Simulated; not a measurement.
# CHBSi+ (doublet): trial inputs and their diagnosis

5 inputs are run for CHBSi+ (doublet) as typed; the log has to tell whether the result can be used and what must change.

Program: an electronic-structure code, Gaussian basis. Level of theory: the settings change from run to run. These are calculated values, not measurements.

14 further runs of the same task are left out: 5 that didn't finish, 9 set aside as unsound or not needed.

### 1 The system

The geometry is a PBE0/def2-TZVP stationary point (not a proven minimum) of the parent state, kept for this charge and spin.

4 atoms, charge 1, spin multiplicity 2.

Atoms are counted from 1 here; the program's logs count them from 0.

Bond lengths: C1–B2 1.338 Å, C1–H4 1.073 Å, B2–Si3 1.848 Å. Angles: B2–C1–H4 180.0°, C1–B2–Si3 180.0°.

Geometry (Å):

```xyz
4

C     0.00000    0.00000    0.86270
B     0.00000    0.00000   -0.47520
Si    0.00000    0.00000   -2.32270
H     0.00000    0.00000    1.93520
```

### 2 Attempt 1

in.yaml

```yaml
crystal:
  periodic: [false, false, false]
  atoms:
    - {symbol: C, position_ang: [0.000000, 0.000000, 0.862700]}
    - {symbol: B, position_ang: [0.000000, 0.000000, -0.475200]}
    - {symbol: Si, position_ang: [0.000000, 0.000000, -2.322700]}
    - {symbol: H, position_ang: [0.000000, 0.000000, 1.935200]}
basis:
  gaussian: {orbitals: STO-3G}
total_charge: 1
magnetization: {spin_polarized: false, initial_magnetization: 1}
correlation: {method: sc_nevpt2, electrons: outside_noble_gas, active_space: {window: {electrons: 5, orbitals: 3}}}
output: {forces: true}
```

Run with:

```bash
dft run in.yaml --threads 1 --pin off --events-out ev --progress --plain --max-ram 2393MiB
```

Standard output:

```text
Functional definition: HF
  name "HF"
  cite "Fock, Z. Phys. 61, 126 (1930) doi:10.1007/BF01340294"
  parent pbe
  exchange = exact_x
  correlation = 0
235 factors; integrals over basis functions are off by at most 6.1e-5 eV
mean field evaluation 1: about -9444.8181 eV, gradient 4.2e1 eV
mean field evaluation 2: about -9444.8169 eV, gradient 4.2e1 eV
mean field evaluation 4: about -9456.6721 eV, gradient 1.7e1 eV
mean field evaluation 8: about -9458.0580 eV, gradient 2.0e-1 eV
mean field evaluation 16: about -9458.0599 eV, gradient 2.4e-6 eV
mean field evaluation 32: about -9450.6626 eV, gradient 7.0e0 eV
mean field evaluation 64: about -9451.4789 eV, gradient 2.6e0 eV
mean field evaluation 96: about -9458.0394 eV, gradient 1.3e0 eV
mean field evaluation 128: about -9458.0229 eV, gradient 2.2e0 eV
mean field -9458.05992100 eV, -347.5772911934 hartree, gradient 2.4e-6 eV, S^2 0.750000; 10 other end points of the search recorded, 0 dependent functions left out
reference -9458.05992100 eV, -347.5772911934 hartree; 13, 12 occupied and 7, 8 virtual orbitals, 235 factors
state -9458.05992100 eV, -347.5772911934 hartree
state -9458.05992100 eV, -347.5772911934 hartree; corrected -9461.08909628 eV, -347.6886113319 hartree
WARN: 2 active orbitals are nearly empty or full. The corrections depend on them more than the energy does, and are more stable in an active space without them
the calculation of the forces begins
Error: an active orbital is full or empty, and SC-NEVPT2 has no forces then: leave it out of the active space
```

It took 0.84 s on 1 thread of Arm Neoverse N1, shared host.

**Diagnosis.** The run stopped with an error. It says: «an active orbital is full or empty, and SC-NEVPT2 has no forces then: leave it out of the active space». Cure: drop the forces, or choose an active space whose orbitals are all partly filled.

### 3 Attempt 2

in.yaml

```yaml
crystal:
  periodic: [false, false, false]
  atoms:
    - {symbol: C, position_ang: [0.000000, 0.000000, -0.475200]}
    - {symbol: B, position_ang: [0.000000, 0.000000, -0.475200]}
    - {symbol: Si, position_ang: [0.000000, 0.000000, -2.322700]}
    - {symbol: H, position_ang: [0.000000, 0.000000, 1.935200]}
basis:
  gaussian: {orbitals: cc-pVDZ, fitting: {mean_field: def2-universal-jkfit}}
total_charge: 1
magnetization: {spin_polarized: true, initial_magnetization: 1}
hamiltonian: {xc: hf}
output: {forces: true, orbitals: {seedname: orbitals}}
```

The command is unchanged.

Standard output:

```text
Error: two nuclei lie on one point
```

Wall time 0.03 s (1 thread of Arm Neoverse N1, shared host).

What is wrong: The run was refused. One atom lies on top of another. The shortest distance is 0.00 Å, against 1.07 Å in the geometry of step 1. To mend it, restore its position.

### 4 Attempt 3

in.yaml

```yaml
crystal:
  periodic: [false, false, false]
  atoms:
    - {symbol: C, position_ang: [0.000000, 0.000000, 0.862700]}
    - {symbol: B, position_ang: [0.000000, 0.000000, -0.475200]}
    - {symbol: Si, position_ang: [0.000000, 0.000000, -2.322700]}
    - {symbol: H, position_ang: [0.000000, 0.000000, 1.935200]}
basis:
  gaussian: {orbitals: STO-3G, point_charges: [{charge: -0.50, position_ang: [4.685, -0.262, -0.103]}]}
total_charge: 1
magnetization: {spin_polarized: false, initial_magnetization: 1}
correlation: {active_space: {ras: {orbitals: [5, 1, 7], electrons: 12, max_holes: 2, max_particles: 2}, fixed_orbitals: true}}
output: {forces: true}
```

Same command.

Standard output:

```text
Functional definition: HF
  name "HF"
  cite "Fock, Z. Phys. 61, 126 (1930) doi:10.1007/BF01340294"
  parent pbe
  exchange = exact_x
  correlation = 0
235 factors; integrals over basis functions are off by at most 6.1e-5 eV
mean field evaluation 1: about -9446.1661 eV, gradient 4.2e1 eV
mean field evaluation 2: about -9446.1648 eV, gradient 4.2e1 eV
mean field evaluation 4: about -9458.1198 eV, gradient 1.7e1 eV
mean field evaluation 8: about -9459.5022 eV, gradient 2.0e-1 eV
mean field evaluation 16: about -9459.5043 eV, gradient 1.7e-6 eV
mean field evaluation 32: about -9456.8691 eV, gradient 1.4e0 eV
mean field evaluation 64: about -9459.4845 eV, gradient 1.4e-1 eV
mean field evaluation 96: about -9459.5043 eV, gradient 1.9e-2 eV
mean field -9459.50425160 eV, -347.6303693641 hartree, gradient 1.7e-6 eV, S^2 0.750000; 9 other end points of the search recorded, 0 dependent functions left out
reference -9459.50425160 eV, -347.6303693641 hartree; 13, 12 occupied and 7, 8 virtual orbitals, 235 factors
Error: 12 electrons in 13 orbitals form no window around the highest filled level of the reference
```

Run time: 0.63 s. Hardware: 1 thread of Arm Neoverse N1, shared host.

**Diagnosis.** The run stopped with an error. The electron count of the restricted space is wrong. To mend it, count the correlated electrons again.

### 5 Attempt 4

in.yaml

```yaml
crystal:
  periodic: [false, false, false]
  atoms:
    - {symbol: C, position_ang: [0.000000, 0.000000, 0.862700]}
    - {symbol: B, position_ang: [0.000000, 0.000000, -0.475200]}
    - {symbol: Si, position_ang: [0.000000, 0.000000, -2.322700]}
    - {symbol: H, position_ang: [0.000000, 0.000000, 1.935200]}
basis:
  gaussian: {orbitals: def2-SVP}
total_charge: 1
magnetization: {spin_polarized: false, initial_magnetization: 1}
correlation: {active_space: {ras: {orbitals: [5, 1, 38], electrons: 12, max_holes: 2, max_particles: 2}, fixed_orbitals: true}}
scf: {lower_state_search: full}
```

Launched as before.

Standard output:

```text
Functional definition: HF
  name "HF"
  cite "Fock, Z. Phys. 61, 126 (1930) doi:10.1007/BF01340294"
  parent pbe
  exchange = exact_x
  correlation = 0
511 factors; integrals over basis functions are off by at most 1.3e-3 eV
mean field evaluation 1: about -9548.6014 eV, gradient 5.4e1 eV
mean field evaluation 2: about -9548.7138 eV, gradient 5.4e1 eV
mean field evaluation 4: about -9563.1536 eV, gradient 1.2e1 eV
mean field evaluation 8: about -9563.8471 eV, gradient 1.4e0 eV
mean field evaluation 16: about -9563.8673 eV, gradient 3.0e-6 eV
mean field evaluation 32: about -9561.7683 eV, gradient 9.1e-3 eV
mean field evaluation 64: about -9557.9471 eV, gradient 1.0e-4 eV
mean field evaluation 96: about -9558.2967 eV, gradient 2.3e0 eV
mean field evaluation 128: about -9557.4023 eV, gradient 8.7e0 eV
mean field evaluation 160: about -9559.6739 eV, gradient 1.7e1 eV
mean field evaluation 192: about -9557.1146 eV, gradient 5.5e0 eV
mean field evaluation 224: about -9563.8459 eV, gradient 1.5e0 eV
mean field evaluation 256: about -9551.4160 eV, gradient 5.4e1 eV
mean field evaluation 288: about -9563.8673 eV, gradient 2.7e-4 eV
mean field evaluation 320: about -9563.8671 eV, gradient 9.4e-2 eV
mean field -9563.86729188 eV, -351.4656403544 hartree, gradient 3.0e-6 eV, S^2 0.750000; 15 other end points of the search recorded, 0 dependent functions left out
reference -9563.86729188 eV, -351.4656403544 hartree; 13, 12 occupied and 38, 39 virtual orbitals, 511 factors
Error: 12 electrons in 44 orbitals form no window around the highest filled level of the reference
```

Run time: 5.5 s. Hardware: 1 thread of Arm Neoverse N1, shared host.

**Diagnosis.** The run stopped with an error. The electron count of the restricted space is wrong. Fix: count the correlated electrons again.

(Part 1 of 2 ends here.)
